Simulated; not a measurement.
In PBE in a plane-wave PAW code, PtS in the tetragonal phase (P4_2/mmc; Pt on 2c, S on 2e) relaxes to a = 3.532 Å, c = 6.111 Å. Pt has 4 nearest neighbours from 2.34 Å (square planar); S has 4 nearest neighbours from 2.34 Å (tetrahedral). Its formation energy from the elements is -43 kJ/mol of atoms, with no fitted shifts.

The Kohn–Sham gap is 0.42 eV (direct). The valence maximum lies at M and the conduction minimum at M.

Measured, for comparison: gap (eV) 0.80 [room temperature; as given in M. J. van Setten, M. Giantomassi, X. Gonze et al., Physical review. B. (2017), arXiv:1709.07349] against 0.42 (no spin–orbit coupling). The calculation is for a static lattice.

The first step of the workflow began from a Materials Project structure, measured or hypothetical; the Crystallography Open Database files this formula in space group No. 131, but the cells were not matched. Whether it is the stable phase at ambient conditions was not checked. The PBE relaxation kept the symmetry of its start; its stability against distortions is not shown here. No spin polarisation was allowed. The references are the lowest solids computed at this level, not always the standard phases. Spin–orbit coupling is left out wherever it is not named.

Potentials: the later of the program's two PAW sets.
